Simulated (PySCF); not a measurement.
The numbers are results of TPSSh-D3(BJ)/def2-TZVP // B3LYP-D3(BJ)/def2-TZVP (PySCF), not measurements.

```python
import json, numpy as np
from pyscf import gto, dft
from fastk import lowrank_exchange
atoms = """
C     -1.121982    -1.100118     1.067828
C     -0.479192    -0.008200     0.650713
C      0.479193     0.008201    -0.439508
C      1.121984     1.100118    -0.856622
H     -1.829162    -1.066799     1.885467
H     -0.957340    -2.063735     0.599641
H     -0.666676     0.943022     1.141348
H      0.666676    -0.943021    -0.930145
H      1.829162     1.066800    -1.674264
H      0.957338     2.063736    -0.388438
"""
def scf(charge, spin, dm0=None):
    mol = gto.M(atom=atoms, basis='def2-tzvp', ecp={}, charge=charge, spin=spin, verbose=4, max_memory=3780)
    mf = dft.KS(mol, xc='tpssh').density_fit(auxbasis="def2-universal-jkfit")
    mf.disp = 'd3bj'
    mf.grids.level = 3
    mf.conv_tol = 1e-8
    mf.max_cycle = 60
    mf.kernel(dm0)
    if not mf.converged:
        mf = mf.newton().run(mf.mo_coeff, mf.mo_occ).undo_soscf()
    return mf
mf = scf(0, 0)
lowrank_exchange(mf)  # same exchange matrices as the stock routine, built faster for response steps
e, occ = np.ravel(mf.mo_energy), np.ravel(mf.mo_occ)
ev = 27.211386245988
occupied, empty = np.sort(e[occ > 0]) * ev, np.sort(e[occ == 0]) * ev
print("highest occupied levels (eV):", np.round(occupied[-6:], 3))
print("lowest empty levels (eV):", np.round(empty[:6], 3))
res = dict(converged=bool(mf.converged), energy=mf.e_tot, dispersion=float(mf.get_dispersion()) if mf.do_disp() else 0.0, nlc=bool(mf.do_nlc()), nao=mf.mol.nao, cycles=mf.cycles,
           occupied=occupied[-8:].tolist(), empty=empty[:8].tolist(), dipole=mf.dip_moment().tolist(), s2=float(mf.spin_square()[0]),
           mulliken=mf.mulliken_pop(verbose=3)[1].tolist(), meta_lowdin=mf.mulliken_meta(verbose=3)[1].tolist())
mf.grids = dft.gen_grid.Grids(mf.mol).set(level=2).build()  # coarser grid for the response steps
for singlet, n in ((True, 6), (False, 3)):
    td = mf.TDA(); td.singlet = singlet; td.nstates = n; td.conv_tol = 1e-4; td.kernel(); td.analyze(verbose=3)
    res["singlets" if singlet else "triplets"] = dict(e=(td.e * ev).tolist(), converged=np.ravel(td.converged).tolist(), f=td.oscillator_strength().tolist() if singlet else None)
dm = mf.make_rdm1()
res["vertical"] = []
for charge, spin in [(1, 1)]:
    ion = scf(charge, spin, np.array([dm / 2, dm / 2]) if dm.ndim == 2 else dm.sum(0))
    res["vertical"].append(dict(charge=charge, spin=spin, energy=ion.e_tot, converged=bool(ion.converged), s2=float(ion.spin_square()[0]), homo=float(np.ravel(ion.mo_energy)[np.ravel(ion.mo_occ) > 0].max() * ev)))
json.dump(res, open("result.json", "w"))
```

Output (fastk is a local helper that only speeds up exchange builds; the second block of atomic charges is the meta-Löwdin one):

```
nuclear repulsion = 104.025317539438
number of shells = 68
number of NR pGTOs = 232
number of NR cGTOs = 160
basis = def2-tzvp
ecp = {}

******** <class 'pyscf.df.df_jk.DFRKS'> ********
method = DFRKS
initial guess = minao
damping factor = 0
level_shift factor = 0
DIIS = <class 'pyscf.scf.diis.CDIIS'>
diis_start_cycle = 1
diis_space = 8
diis_damp = 0
SCF conv_tol = 1e-08
SCF conv_tol_grad = None
SCF max_cycles = 60
direct_scf = False
XC library pyscf.dft.libxc version 7.1.2
    S. Lehtola, C. Steigemann, M. J. T. Oliveira, and M. A. L. Marques,  SoftwareX 7, 1–5 (2018)
XC functionals = tpssh
    V. N. Staroverov, G. E. Scuseria, J. Tao, and J. P. Perdew,  J. Chem. Phys. 119, 12129 (2003)
radial grids:
    Treutler-Ahlrichs [JCP 102, 346 (1995); DOI:10.1063/1.469408] (M4) radial grids

becke partition: Becke, JCP 88, 2547 (1988); DOI:10.1063/1.454033
grids dens level: 3
symmetrized grids: False
small_rho_cutoff = 0
Initial guess from minao.
tot grids = 115320
******** <class 'pyscf.df.df.DF'> ********
auxbasis = def2-universal-jkfit
Calc dispersion correction with DFTD3.
Parameters: xc=tpssh, version=d3bj, atm=False
init E= -156.277454068138
  HOMO = -0.292009229797038  LUMO = -0.126246499588092  gap/eV = 4.51063
cycle= 1 E= -156.026932923014  delta_E= 0.251  |g|= 0.39  |ddm|= 2.25
  HOMO = -0.161454936237437  LUMO = 0.0109773642594924  gap/eV = 4.69212
cycle= 2 E= -156.018597984889  delta_E= 0.00833  |g|= 0.427  |ddm|= 0.662
  HOMO = -0.229198655340817  LUMO = -0.048037750999633  gap/eV = 4.92964
cycle= 3 E= -156.068643067989  delta_E= -0.05  |g|= 0.0469  |ddm|= 0.408
  HOMO = -0.22829736139823  LUMO = -0.0464824468197023  gap/eV = 4.94744
cycle= 4 E= -156.068692516692  delta_E= -4.94e-05  |g|= 0.0459  |ddm|= 0.0591
  HOMO = -0.227710532655465  LUMO = -0.0460777951666245  gap/eV = 4.94248
cycle= 5 E= -156.069236458322  delta_E= -0.000544  |g|= 0.00229  |ddm|= 0.0267
  HOMO = -0.227766153290617  LUMO = -0.046167088737274  gap/eV = 4.94156
cycle= 6 E= -156.069237679623  delta_E= -1.22e-06  |g|= 0.00034  |ddm|= 0.00273
  HOMO = -0.227779310747263  LUMO = -0.0461684060034493  gap/eV = 4.94188
cycle= 7 E= -156.069237711979  delta_E= -3.24e-08  |g|= 5.7e-05  |ddm|= 0.000466
  HOMO = -0.227779633606488  LUMO = -0.0461690779853789  gap/eV = 4.94187
cycle= 8 E= -156.06923771302  delta_E= -1.04e-09  |g|= 2.43e-06  |ddm|= 6.88e-05
  HOMO = -0.227779721127249  LUMO = -0.0461690588548329  gap/eV = 4.94188
Extra cycle  E= -156.069237713021  delta_E= -9.09e-13  |g|= 1.58e-06  |ddm|= 4.46e-06
converged SCF energy = -156.069237713021
highest occupied levels (eV): [-12.204 -10.294 -10.158  -9.044  -8.609  -6.198]
lowest empty levels (eV): [-1.256  1.249  1.757  1.984  2.127  3.261]
Calc dispersion correction with DFTD3.
Parameters: xc=tpssh, version=d3bj, atm=False
Dipole moment(X, Y, Z, Debye): -0.00001, -0.00000, -0.00000
 ** Mulliken atomic charges  **
charge of    0C =     -0.26109
charge of    1C =     -0.08302
charge of    2C =     -0.08302
charge of    3C =     -0.26109
charge of    4H =      0.12699
charge of    5H =      0.11855
charge of    6H =      0.09857
charge of    7H =      0.09857
charge of    8H =      0.12699
charge of    9H =      0.11855
 ** Mulliken atomic charges  **
charge of    0C =     -0.25047
charge of    1C =     -0.09507
charge of    2C =     -0.09507
charge of    3C =     -0.25047
charge of    4H =      0.12085
charge of    5H =      0.11374
charge of    6H =      0.11096
charge of    7H =      0.11096
charge of    8H =      0.12085
charge of    9H =      0.11374
tot grids = 77064

******** <class 'pyscf.tdscf.rks.TDA'> for <class 'pyscf.df.df_jk.DFRKS'> ********
nstates = 6 singlet
deg_eia_thresh = 1.000e-03
wfnsym = None
conv_tol = 0.0001
eigh lindep = 1e-12
eigh level_shift = 0
eigh max_cycle = 100

Excitation energies (eV)
[6.35463875 6.8696979  7.14339864 7.42089268 7.65910241 7.85183498]

** Singlet excitation energies and oscillator strengths **
Excited State   1:      6.35464 eV    195.11 nm  f=1.0053
Excited State   2:      6.86970 eV    180.48 nm  f=0.0000
Excited State   3:      7.14340 eV    173.56 nm  f=0.0005
Excited State   4:      7.42089 eV    167.07 nm  f=0.0000
Excited State   5:      7.65910 eV    161.88 nm  f=0.0000
Excited State   6:      7.85183 eV    157.90 nm  f=0.0137

******** <class 'pyscf.tdscf.rks.TDA'> for <class 'pyscf.df.df_jk.DFRKS'> ********
nstates = 3 triplet
deg_eia_thresh = 1.000e-03
wfnsym = None
conv_tol = 0.0001
eigh lindep = 1e-12
eigh level_shift = 0
eigh max_cycle = 100

Excitation energies (eV)
[3.18730418 5.21981621 6.69918984]

** Triplet excitation energies and oscillator strengths **
Excited State   1:      3.18730 eV    388.99 nm  f=0.0000
Excited State   2:      5.21982 eV    237.53 nm  f=0.0000
Excited State   3:      6.69919 eV    185.07 nm  f=0.0000

nuclear repulsion = 104.025317539438
number of shells = 68
number of NR pGTOs = 232
number of NR cGTOs = 160
basis = def2-tzvp
ecp = {}

******** <class 'pyscf.df.df_jk.DFUKS'> ********
method = DFUKS
initial guess = minao
damping factor = 0
level_shift factor = 0
DIIS = <class 'pyscf.scf.diis.CDIIS'>
diis_start_cycle = 1
diis_space = 8
diis_damp = 0
SCF conv_tol = 1e-08
SCF conv_tol_grad = None
SCF max_cycles = 60
direct_scf = False
number electrons alpha = 15  beta = 14
XC library pyscf.dft.libxc version 7.1.2
    S. Lehtola, C. Steigemann, M. J. T. Oliveira, and M. A. L. Marques,  SoftwareX 7, 1–5 (2018)
XC functionals = tpssh
    V. N. Staroverov, G. E. Scuseria, J. Tao, and J. P. Perdew,  J. Chem. Phys. 119, 12129 (2003)
radial grids:
    Treutler-Ahlrichs [JCP 102, 346 (1995); DOI:10.1063/1.469408] (M4) radial grids

becke partition: Becke, JCP 88, 2547 (1988); DOI:10.1063/1.454033
grids dens level: 3
symmetrized grids: False
small_rho_cutoff = 0
tot grids = 115320
******** <class 'pyscf.df.df.DF'> ********
auxbasis = def2-universal-jkfit
Calc dispersion correction with DFTD3.
Parameters: xc=tpssh, version=d3bj, atm=False
init E= -156.069237713021
  alpha nocc = 15  HOMO = -0.227779570361449  LUMO = -0.0461689492834481
  beta  nocc = 14  HOMO = -0.316390268693873  LUMO = -0.227779570361438

WARN: HOMO -0.227779570361449 >= LUMO -0.227779570361438

cycle= 1 E= -155.713550667873  delta_E= 0.356  |g|= 0.213  |ddm|=  0.4
  alpha nocc = 15  HOMO = -0.555057920368792  LUMO = -0.317915087784829
  beta  nocc = 14  HOMO = -0.601612264514366  LUMO = -0.485007497393671
  HOMO = -0.555057920369  LUMO = -0.485007497394  gap/eV = 1.90617
cycle= 2 E= -155.722611403564  delta_E= -0.00906  |g|= 0.21  |ddm|= 0.393
  alpha nocc = 15  HOMO = -0.499073207328845  LUMO = -0.264505225383065
  beta  nocc = 14  HOMO = -0.543118773509118  LUMO = -0.425822175911108
  HOMO = -0.499073207329  LUMO = -0.425822175911  gap/eV = 1.99326
cycle= 3 E= -155.7465266441  delta_E= -0.0239  |g|= 0.0162  |ddm|= 0.139
  alpha nocc = 15  HOMO = -0.496023179631855  LUMO = -0.257893189063882
  beta  nocc = 14  HOMO = -0.541266872233972  LUMO = -0.418755421866521
  HOMO = -0.496023179632  LUMO = -0.418755421867  gap/eV = 2.10256
cycle= 4 E= -155.746625678801  delta_E= -9.9e-05  |g|= 0.0171  |ddm|= 0.0211
  alpha nocc = 15  HOMO = -0.496106003257481  LUMO = -0.256988752086347
  beta  nocc = 14  HOMO = -0.538957778401596  LUMO = -0.41737767034925
  HOMO = -0.496106003257  LUMO = -0.417377670349  gap/eV = 2.14231
cycle= 5 E= -155.746797419707  delta_E= -0.000172  |g|= 0.00487  |ddm|= 0.0131
  alpha nocc = 15  HOMO = -0.497153957409424  LUMO = -0.256696755033154
  beta  nocc = 14  HOMO = -0.540323096838373  LUMO = -0.417073659614211
  HOMO = -0.497153957409  LUMO = -0.417073659614  gap/eV = 2.17910
cycle= 6 E= -155.746827679754  delta_E= -3.03e-05  |g|= 0.000943  |ddm|= 0.00739
  alpha nocc = 15  HOMO = -0.497316368694236  LUMO = -0.256531675266643
  beta  nocc = 14  HOMO = -0.54058448962267  LUMO = -0.416908459201945
  HOMO = -0.497316368694  LUMO = -0.416908459202  gap/eV = 2.18801
cycle= 7 E= -155.746829755175  delta_E= -2.08e-06  |g|= 0.000282  |ddm|= 0.00255
  alpha nocc = 15  HOMO = -0.497309857425613  LUMO = -0.256492609811882
  beta  nocc = 14  HOMO = -0.540620876407705  LUMO = -0.416885340034753
  HOMO = -0.497309857426  LUMO = -0.416885340035  gap/eV = 2.18846
cycle= 8 E= -155.74682982992  delta_E= -7.47e-08  |g|= 6.81e-05  |ddm|= 0.000482
  alpha nocc = 15  HOMO = -0.497304491463435  LUMO = -0.256492069764807
  beta  nocc = 14  HOMO = -0.540622943732657  LUMO = -0.41688436099977
  HOMO = -0.497304491463  LUMO = -0.416884361  gap/eV = 2.18834
cycle= 9 E= -155.746829833262  delta_E= -3.34e-09  |g|= 3.14e-05  |ddm|= 9.55e-05
  alpha nocc = 15  HOMO = -0.497304123921179  LUMO = -0.25649050394814
  beta  nocc = 14  HOMO = -0.540620363294006  LUMO = -0.416883912706091
  HOMO = -0.497304123921  LUMO = -0.416883912706  gap/eV = 2.18835
Extra cycle  E= -155.746829831761  delta_E= 1.5e-09  |g|= 5.99e-05  |ddm|= 6.16e-05
converged SCF energy = -155.746829831761  <S^2> = 0.76774495  2S+1 = 2.0176669
```

Cost: around 4 core-minutes (rough).
